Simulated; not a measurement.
# AlNH (doublet): from Hartree-Fock to the top rungs at distance Al1–H3 = 1.743 Å, cc-pVDZ

How much of the correlation energy of AlNH (doublet) does each wave-function method recover here?

The runs use an electronic-structure code, Gaussian basis; cc-pVDZ, core rule «outside noble gas», up to 6 orbitals frozen.

The runs, in order: UHF; CCSD(T) on ROHF; CCSD(T) on UHF; BCCD(T) on ROHF; CISD; CCSDT(Q) on ROHF; CCSDT(Q) on UHF; CCSDTQ on ROHF; CASSCF and MRCISD+Q, 3 electrons in 3 orbitals; CASSCF and NEVPT2, 3 electrons in 3 orbitals; CASSCF and MRCISD+Q, 9 electrons in 9 orbitals; CASSCF and NEVPT2, 9 electrons in 9 orbitals.

5 further runs of the same task are left out: 4 for a known fault of the program, 1 that didn't finish.

### 1 What is computed

The geometry derives from a PBE0/def2-TZVP stationary point (not a proven minimum). One bond is set to the value named and the two fragments are kept rigid.

3 atoms, charge 0, spin multiplicity 2.

Atoms are counted from 1 here; the program's logs count them from 0.

Bond lengths: Al1–N2 1.733 Å, Al1–H3 1.743 Å. Angles: N2–Al1–H3 180.0°.

In the tables R marks a restricted open-shell determinant and U an unrestricted one; 'pair' is the active space of 3 electrons in 3 orbitals; 'valence' is the active space of 9 electrons in 9 orbitals; energies count from the table's Hartree-Fock row.

### 2 UHF

The input, in.yaml:

```yaml
crystal:
  periodic: [false, false, false]
  atoms:
    - {symbol: Al, position_ang: [0.000000, 0.000000, -0.003469]}
    - {symbol: N, position_ang: [0.000000, 0.000000, -1.736063]}
    - {symbol: H, position_ang: [0.000000, 0.000000, 1.739531]}
basis:
  gaussian: {orbitals: cc-pVDZ}
magnetization: {spin_polarized: true, initial_magnetization: 1}
hamiltonian: {xc: hf}
output: {orbitals: {seedname: orbitals}}
```

On the command line:

```bash
$ dft run in.yaml --threads 1 --pin off --events-out ev --progress --plain --max-ram 8192MiB --backend cpu
```

The log of the run:

```text
Functional definition: HF
  name "HF"
  cite "Fock, Z. Phys. 61, 126 (1930) doi:10.1007/BF01340294"
  parent pbe
  exchange = exact_x
  correlation = 0
360 factors; integrals over basis functions are off by at most 8.9e-4 eV
mean field evaluation 1: about -8073.5216 eV, gradient 2.2e1 eV
mean field evaluation 2: about -8073.5533 eV, gradient 2.2e1 eV
mean field evaluation 4: about -8076.5437 eV, gradient 1.9e0 eV
mean field evaluation 8: about -8076.6533 eV, gradient 5.6e-1 eV
mean field evaluation 16: about -8076.7951 eV, gradient 2.2e-4 eV
mean field evaluation 32: about -8071.0426 eV, gradient 1.5e1 eV
mean field evaluation 64: about -8076.7859 eV, gradient 2.5e-1 eV
mean field evaluation 96: about -8076.6461 eV, gradient 7.6e-1 eV
mean field evaluation 128: about -8076.5902 eV, gradient 9.5e-1 eV
mean field evaluation 160: about -8072.3169 eV, gradient 7.0e0 eV
mean field evaluation 192: about -8074.7060 eV, gradient 2.7e0 eV
mean field evaluation 224: about -8073.9469 eV, gradient 2.1e1 eV
mean field evaluation 256: about -8069.0481 eV, gradient 1.2e1 eV
mean field evaluation 288: about -8075.6851 eV, gradient 2.1e-4 eV
mean field evaluation 320: about -8075.6676 eV, gradient 5.8e-1 eV
mean field -8076.79512514 eV, -296.8167462006 hartree, gradient 1.2e-5 eV, S^2 1.227728; 6 other end points of the search recorded, 0 dependent functions left out
reference -8076.79512514 eV, -296.8167462006 hartree; 11, 10 occupied and 26, 27 virtual orbitals, 360 factors
Total energy: -8076.79512514 eV, -296.8167462006 hartree
```

Wall time 1.4 s (1 thread of AMD EPYC 7R13, shared host).

From the report: ⟨S²⟩ of the determinant 1.228 (pure doublet: 0.75).

### 3 CCSD(T) on ROHF

Edit in.yaml of step 2 so:

```diff
@@ -8,4 +8,3 @@
   gaussian: {orbitals: cc-pVDZ}
-magnetization: {spin_polarized: true, initial_magnetization: 1}
-hamiltonian: {xc: hf}
-output: {orbitals: {seedname: orbitals}}
+magnetization: {spin_polarized: false, initial_magnetization: 1}
+correlation: {method: ccsd_t, electrons: outside_noble_gas}
```

The command is unchanged.

The log of the run, shortened:

```text
Functional definition: HF
  name "HF"
  cite "Fock, Z. Phys. 61, 126 (1930) doi:10.1007/BF01340294"
  parent pbe
[...]
360 factors; integrals over basis functions are off by at most 8.9e-4 eV
[...]
mean field -8076.50154539 eV, -296.8059573435 hartree, gradient 7.1e-6 eV, S^2 0.750000; 6 other end points of the search recorded, 0 dependent functions left out
[...]
determinant -8076.50154539 eV, -296.8059573435 hartree, with singles and doubles -8082.70940691 eV, -297.0340920469 hartree
determinant -8075.25912126 eV, -296.7602990991 hartree, with singles and doubles -8081.67860381 eV, -296.9962107315 hartree
6 core orbitals not correlated: weight in the atoms' cores, before any rotation towards them, 1.000 or more for the frozen orbitals, at most 0.000 for the correlated occupied ones
reference -8076.50154539 eV, -296.8059573435 hartree; 5, 4 occupied and 26, 27 virtual orbitals, 360 factors
second order -5.59869186 eV of doubles, -0.05576929 eV of singles
cycle   1  -6.20981150 eV  change   -1.9e-3 eV  update   2.7e-3
[...]
cycle  11  -6.21312696 eV  change   -2.7e-6 eV  update   2.9e-6
perturbative correction -0.30146846 eV, -0.0110787617 hartree
Total energy: -8083.01614081 eV, -297.0453643097 hartree
```

Wall time 2.6 s (1 thread of AMD EPYC 7R13, shared host).

From the report: correlation -6.5146 eV; T1 0.042; largest double amplitude 0.09.

### 4 CCSD(T) on UHF

Edit in.yaml of step 3 so:

```diff
@@ -8,3 +8,3 @@
   gaussian: {orbitals: cc-pVDZ}
-magnetization: {spin_polarized: false, initial_magnetization: 1}
+magnetization: {spin_polarized: true, initial_magnetization: 1}
 correlation: {method: ccsd_t, electrons: outside_noble_gas}
```

The command is unchanged.

The log of the run, shortened:

```text
Functional definition: HF
  name "HF"
  cite "Fock, Z. Phys. 61, 126 (1930) doi:10.1007/BF01340294"
  parent pbe
[...]
360 factors; integrals over basis functions are off by at most 8.9e-4 eV
[...]
mean field -8076.79512514 eV, -296.8167462006 hartree, gradient 1.6e-6 eV, S^2 1.227727; 21 other end points of the search recorded, 0 dependent functions left out
determinant -8076.79512514 eV, -296.8167462006 hartree, with singles and doubles -8082.70288265 eV, -297.0338522846 hartree
determinant -8075.68534522 eV, -296.7759625406 hartree, with singles and doubles -8081.66768283 eV, -296.9958093930 hartree
determinant -8075.34174476 eV, -296.7633354569 hartree, with singles and doubles -8080.18541126 eV, -296.9413369173 hartree
determinant -8074.81561026 eV, -296.7440003705 hartree, with singles and doubles -8079.80061926 eV, -296.9271960721 hartree
determinant -8074.52530867 eV, -296.7333319840 hartree, with singles and doubles -8079.36413484 eV, -296.9111555658 hartree
determinant -8073.80223482 eV, -296.7067595101 hartree, with singles and doubles -8078.48857062 eV, -296.8789791739 hartree
determinant -8073.75902967 eV, -296.7051717499 hartree, with singles and doubles -8078.90476700 eV, -296.8942741089 hartree
6 core orbitals not correlated: weight in the atoms' cores, before any rotation towards them, 1.000 or more for the frozen orbitals, at most 0.000 for the correlated occupied ones
reference -8076.79512514 eV, -296.8167462006 hartree; 5, 4 occupied and 26, 27 virtual orbitals, 360 factors
second order -4.77241916 eV of doubles, -0.00000000 eV of singles
cycle   1  -5.91297875 eV  change   -5.2e-3 eV  update   5.6e-3
[...]
cycle  11  -5.93226116 eV  change   -5.0e-6 eV  update   2.4e-6
perturbative correction -0.24714886 eV, -0.0090825530 hartree
Total energy: -8082.97453516 eV, -297.0438353303 hartree
```

Wall time 8.5 s (1 thread of AMD EPYC 7R13, shared host).

From the report: ⟨S²⟩ of the determinant 1.228 (pure doublet: 0.75); correlation -6.1794 eV; T1 0.087; largest double amplitude 0.11.

### 5 BCCD(T) on ROHF

Edit in.yaml of step 4 so:

```diff
@@ -8,3 +8,3 @@
   gaussian: {orbitals: cc-pVDZ}
-magnetization: {spin_polarized: true, initial_magnetization: 1}
-correlation: {method: ccsd_t, electrons: outside_noble_gas}
+magnetization: {spin_polarized: false, initial_magnetization: 1}
+correlation: {method: bccd_t, electrons: outside_noble_gas}
```

Same command.

The log of the run, shortened:

```text
Functional definition: HF
  name "HF"
  cite "Fock, Z. Phys. 61, 126 (1930) doi:10.1007/BF01340294"
  parent pbe
[...]
360 factors; integrals over basis functions are off by at most 8.9e-4 eV
[...]
mean field -8076.50154539 eV, -296.8059573435 hartree, gradient 7.1e-6 eV, S^2 0.750000; 6 other end points of the search recorded, 0 dependent functions left out
[...]
determinant -8076.50154539 eV, -296.8059573435 hartree, with singles and doubles -8082.70940691 eV, -297.0340920469 hartree
determinant -8075.25912126 eV, -296.7602990991 hartree, with singles and doubles -8081.67860381 eV, -296.9962107315 hartree
6 core orbitals not correlated: weight in the atoms' cores, before any rotation towards them, 1.000 or more for the frozen orbitals, at most 0.000 for the correlated occupied ones
reference -8076.50154539 eV, -296.8059573435 hartree; 5, 4 occupied and 26, 27 virtual orbitals, 360 factors
second order -5.59869186 eV of doubles, -0.05576929 eV of singles
cycle   1  -6.13991329 eV  change    6.8e-2 eV  update   3.9e-2
[...]
cycle  13  -6.16796790 eV  change    8.4e-6 eV  update   9.3e-6
perturbative correction -0.33744887 eV, -0.0124010174 hartree
Total energy: -8083.00696216 eV, -297.0450270006 hartree
```

It took 3 s on 1 thread of AMD EPYC 7R13, shared host.

From the report: correlation -6.5054 eV; largest double amplitude 0.09.

### 6 CISD

Edit in.yaml of step 5 so:

```diff
@@ -9,2 +9,2 @@
 magnetization: {spin_polarized: false, initial_magnetization: 1}
-correlation: {method: bccd_t, electrons: outside_noble_gas}
+correlation: {active_space: {ras: {orbitals: [4, 1, 26], electrons: 9, max_holes: 2, max_particles: 2}, fixed_orbitals: true}}
```

The command is unchanged.

The log of the run:

```text
Functional definition: HF
  name "HF"
  cite "Fock, Z. Phys. 61, 126 (1930) doi:10.1007/BF01340294"
  parent pbe
  exchange = exact_x
  correlation = 0
360 factors; integrals over basis functions are off by at most 8.9e-4 eV
mean field evaluation 1: about -8073.5873 eV, gradient 2.9e1 eV
mean field evaluation 2: about -8073.6184 eV, gradient 2.9e1 eV
mean field evaluation 4: about -8076.2517 eV, gradient 3.8e0 eV
mean field evaluation 8: about -8076.4974 eV, gradient 6.1e-1 eV
mean field evaluation 16: about -8076.1778 eV, gradient 6.2e0 eV
mean field evaluation 32: about -8067.9990 eV, gradient 3.9e1 eV
mean field evaluation 64: about -8076.3542 eV, gradient 3.0e0 eV
mean field -8076.50154539 eV, -296.8059573435 hartree, gradient 7.1e-6 eV, S^2 0.750000; 6 other end points of the search recorded, 0 dependent functions left out
reference -8076.50154539 eV, -296.8059573435 hartree; 11, 10 occupied and 26, 27 virtual orbitals, 360 factors
state -8082.25729925 eV, -297.0174773968 hartree
Total energy: -8082.25729925 eV, -297.0174773968 hartree
```

Wall time 1.4 s (1 thread of AMD EPYC 7R13, shared host).

From the report: 8,097 determinants.

### 7 CCSDT(Q) on ROHF

Edit in.yaml of step 6 so:

```diff
@@ -9,2 +9,2 @@
 magnetization: {spin_polarized: false, initial_magnetization: 1}
-correlation: {active_space: {ras: {orbitals: [4, 1, 26], electrons: 9, max_holes: 2, max_particles: 2}, fixed_orbitals: true}}
+correlation: {method: ccsdt_q, electrons: outside_noble_gas}
```

Same command.

The log of the run, shortened:

```text
Functional definition: HF
  name "HF"
  cite "Fock, Z. Phys. 61, 126 (1930) doi:10.1007/BF01340294"
  parent pbe
[...]
660 factors; integrals over basis functions are off by at most 1.4e-7 eV
[...]
mean field -8076.50162178 eV, -296.8059601511 hartree, gradient 7.2e-6 eV, S^2 0.750000; 6 other end points of the search recorded, 0 dependent functions left out
[...]
determinant -8076.50162178 eV, -296.8059601511 hartree, with singles and doubles -8082.70948336 eV, -297.0340948560 hartree
determinant -8075.25920697 eV, -296.7603022487 hartree, with singles and doubles -8081.67868224 eV, -296.9962136138 hartree
6 core orbitals not correlated: weight in the atoms' cores, before any rotation towards them, 1.000 or more for the frozen orbitals, at most 0.000 for the correlated occupied ones
reference -8076.50162178 eV, -296.8059601511 hartree; 5, 4 occupied and 26, 27 virtual orbitals, 660 factors
second order -5.59871621 eV of doubles, -0.05576878 eV of singles
cycle   1  -5.78077446 eV  change   -1.3e-1 eV  update   1.5e-1
[...]
cycle  23  -6.55896620 eV  change   -7.1e-7 eV  update   6.2e-7
perturbative correction -0.03099730 eV, -0.0011391297 hartree
Total energy: -8083.09158528 eV, -297.0481368427 hartree
```

It took 12 s on 1 thread of AMD EPYC 7R13, shared host.

From the report: correlation -6.5900 eV; T1 0.043; largest double amplitude 0.12.

### 8 CCSDT(Q) on UHF

Edit in.yaml of step 7 so:

```diff
@@ -8,3 +8,3 @@
   gaussian: {orbitals: cc-pVDZ}
-magnetization: {spin_polarized: false, initial_magnetization: 1}
+magnetization: {spin_polarized: true, initial_magnetization: 1}
 correlation: {method: ccsdt_q, electrons: outside_noble_gas}
```

Same command.

The log of the run, shortened:

```text
Functional definition: HF
  name "HF"
  cite "Fock, Z. Phys. 61, 126 (1930) doi:10.1007/BF01340294"
  parent pbe
[...]
660 factors; integrals over basis functions are off by at most 1.4e-7 eV
[...]
mean field -8076.79520081 eV, -296.8167489814 hartree, gradient 1.6e-6 eV, S^2 1.227730; 21 other end points of the search recorded, 0 dependent functions left out
determinant -8076.79520081 eV, -296.8167489814 hartree, with singles and doubles -8082.70295876 eV, -297.0338550815 hartree
determinant -8075.68543199 eV, -296.7759657293 hartree, with singles and doubles -8081.66776117 eV, -296.9958122717 hartree
determinant -8075.34183597 eV, -296.7633388086 hartree, with singles and doubles -8080.18550674 eV, -296.9413404262 hartree
determinant -8074.81570276 eV, -296.7440037697 hartree, with singles and doubles -8079.80071592 eV, -296.9271996245 hartree
determinant -8074.52540430 eV, -296.7333354982 hartree, with singles and doubles -8079.36422908 eV, -296.9111590287 hartree
determinant -8073.80233400 eV, -296.7067631546 hartree, with singles and doubles -8078.48866562 eV, -296.8789826652 hartree
determinant -8073.75911912 eV, -296.7051750372 hartree, with singles and doubles -8078.90486086 eV, -296.8942775583 hartree
6 core orbitals not correlated: weight in the atoms' cores, before any rotation towards them, 1.000 or more for the frozen orbitals, at most 0.000 for the correlated occupied ones
reference -8076.79520081 eV, -296.8167489814 hartree; 5, 4 occupied and 26, 27 virtual orbitals, 660 factors
second order -4.77243670 eV of doubles, -0.00000000 eV of singles
cycle   1  -5.21022286 eV  change   -4.4e-1 eV  update   1.2e-1
[...]
cycle  27  -6.26811224 eV  change   -6.2e-7 eV  update   1.9e-7
perturbative correction -0.04866820 eV, -0.0017885233 hartree
Total energy: -8083.11198125 eV, -297.0488863808 hartree
```

Run time: 20 s. Hardware: 1 thread of AMD EPYC 7R13, shared host.

From the report: ⟨S²⟩ of the determinant 1.228 (pure doublet: 0.75); correlation -6.3168 eV; T1 0.097; largest double amplitude 0.14.

### 9 CCSDTQ on ROHF

Edit in.yaml of step 8 so:

```diff
@@ -8,3 +8,3 @@
   gaussian: {orbitals: cc-pVDZ}
-magnetization: {spin_polarized: true, initial_magnetization: 1}
-correlation: {method: ccsdt_q, electrons: outside_noble_gas}
+magnetization: {spin_polarized: false, initial_magnetization: 1}
+correlation: {method: ccsdtq, electrons: outside_noble_gas}
```

On the command line:

```bash
$ dft run in.yaml --threads 2 --pin off --events-out ev --progress --plain --max-ram 24576MiB --backend cuda --devices 0, --max-vram 18GiB
```

The log of the run, shortened:

```text
Functional definition: HF
  name "HF"
  cite "Fock, Z. Phys. 61, 126 (1930) doi:10.1007/BF01340294"
  parent pbe
[...]
660 factors; integrals over basis functions are off by at most 1.4e-7 eV
[...]
mean field -8076.50162178 eV, -296.8059601511 hartree, gradient 7.2e-6 eV, S^2 0.750000; 6 other end points of the search recorded, 0 dependent functions left out
[...]
determinant -8076.50162178 eV, -296.8059601511 hartree, with singles and doubles -8082.70948259 eV, -297.0340948278 hartree
determinant -8075.25920697 eV, -296.7603022487 hartree, with singles and doubles -8081.67868154 eV, -296.9962135881 hartree
6 core orbitals not correlated: weight in the atoms' cores, before any rotation towards them, 1.000 or more for the frozen orbitals, at most 0.000 for the correlated occupied ones
reference -8076.50162178 eV, -296.8059601511 hartree; 5, 4 occupied and 26, 27 virtual orbitals, 660 factors
second order -5.59871621 eV of doubles, -0.05576878 eV of singles
cycle   1  -5.78077660 eV  change   -1.3e-1 eV  update   1.5e-1
[...]
cycle  29  -6.59378912 eV  change    1.1e-7 eV  update   3.2e-7
Total energy: -8083.09541090 eV, -297.0482774317 hartree
```

Wall time 26 s (1 × H100 (card shared with other runs) with 2 threads of AMD EPYC 7R13, shared host); peak host memory 0.87 GiB.

From the report: correlation -6.5938 eV; T1 0.042; largest double amplitude 0.12.

### 10 CASSCF and MRCISD+Q, 3 electrons in 3 orbitals

Edit in.yaml of step 9 so:

```diff
@@ -9,2 +9,2 @@
 magnetization: {spin_polarized: false, initial_magnetization: 1}
-correlation: {method: ccsdtq, electrons: outside_noble_gas}
+correlation: {method: fic_mrcisd_q, electrons: outside_noble_gas, active_space: {window: {electrons: 3, orbitals: 3}}}
```

On the command line:

```bash
$ dft run in.yaml --threads 1 --pin off --events-out ev --progress --plain --max-ram 8192MiB --backend cpu
```

The log of the run, shortened:

```text
Functional definition: HF
  name "HF"
  cite "Fock, Z. Phys. 61, 126 (1930) doi:10.1007/BF01340294"
  parent pbe
[...]
360 factors; integrals over basis functions are off by at most 8.9e-4 eV
[...]
mean field -8076.50154539 eV, -296.8059573435 hartree, gradient 7.1e-6 eV, S^2 0.750000; 6 other end points of the search recorded, 0 dependent functions left out
reference -8076.50154539 eV, -296.8059573435 hartree; 11, 10 occupied and 26, 27 virtual orbitals, 360 factors
state -8077.28630779 eV, -296.8347968301 hartree
contracted CI cycle   1: correlation 0.00000000 eV, 0.0000000000 hartree, residual 1.94e1 eV
contracted CI cycle   2: correlation -4.81293527 eV, -0.1768721087 hartree, residual 3.78e0 eV
contracted CI cycle   3: correlation -5.07363609 eV, -0.1864526873 hartree, residual 1.21e0 eV
contracted CI cycle   4: correlation -5.10553768 eV, -0.1876250491 hartree, residual 4.22e-1 eV
contracted CI cycle   5: correlation -5.10999901 eV, -0.1877889999 hartree, residual 1.86e-1 eV
contracted CI cycle   6: correlation -5.11075944 eV, -0.1878169453 hartree, residual 7.34e-2 eV
contracted CI cycle   7: correlation -5.11088019 eV, -0.1878213828 hartree, residual 2.69e-2 eV
contracted CI cycle   8: correlation -5.11089629 eV, -0.1878219744 hartree, residual 1.04e-2 eV
contracted CI cycle   9: correlation -5.11089852 eV, -0.1878220565 hartree, residual 4.40e-3 eV
contracted CI cycle  10: correlation -5.11089895 eV, -0.1878220723 hartree, residual 1.91e-3 eV
contracted CI cycle  11: correlation -5.11089903 eV, -0.1878220750 hartree, residual 7.15e-4 eV
state -8077.28630779 eV, -296.8347968301 hartree; corrected -8082.93937685 eV, -297.0425432863 hartree
Total energy: -8082.93937685 eV, -297.0425432863 hartree
```

Run time: 1.9 s. Hardware: 1 thread of AMD EPYC 7R13, shared host.

From the report: 9 determinants; active occupations 1.89, 1.00, 0.11.

### 11 CASSCF and NEVPT2, 3 electrons in 3 orbitals

Edit in.yaml of step 10 so:

```diff
@@ -9,2 +9,2 @@
 magnetization: {spin_polarized: false, initial_magnetization: 1}
-correlation: {method: fic_mrcisd_q, electrons: outside_noble_gas, active_space: {window: {electrons: 3, orbitals: 3}}}
+correlation: {method: sc_nevpt2, electrons: outside_noble_gas, active_space: {window: {electrons: 3, orbitals: 3}}}
```

Same command.

The log of the run:

```text
Functional definition: HF
  name "HF"
  cite "Fock, Z. Phys. 61, 126 (1930) doi:10.1007/BF01340294"
  parent pbe
  exchange = exact_x
  correlation = 0
360 factors; integrals over basis functions are off by at most 8.9e-4 eV
mean field evaluation 1: about -8073.5873 eV, gradient 2.9e1 eV
mean field evaluation 2: about -8073.6184 eV, gradient 2.9e1 eV
mean field evaluation 4: about -8076.2517 eV, gradient 3.8e0 eV
mean field evaluation 8: about -8076.4974 eV, gradient 6.1e-1 eV
mean field evaluation 16: about -8076.1778 eV, gradient 6.2e0 eV
mean field evaluation 32: about -8067.9990 eV, gradient 3.9e1 eV
mean field evaluation 64: about -8076.3542 eV, gradient 3.0e0 eV
mean field -8076.50154539 eV, -296.8059573435 hartree, gradient 7.1e-6 eV, S^2 0.750000; 6 other end points of the search recorded, 0 dependent functions left out
reference -8076.50154539 eV, -296.8059573435 hartree; 11, 10 occupied and 26, 27 virtual orbitals, 360 factors
state -8077.28630779 eV, -296.8347968301 hartree
state -8077.28630779 eV, -296.8347968301 hartree; corrected -8082.10084768 eV, -297.0117279077 hartree
Total energy: -8082.10084768 eV, -297.0117279077 hartree
```

Run time: 1.3 s. Hardware: 1 thread of AMD EPYC 7R13, shared host.

From the report: 9 determinants; active occupations 1.89, 1.00, 0.11.

(Part 1 of 2 ends here.)
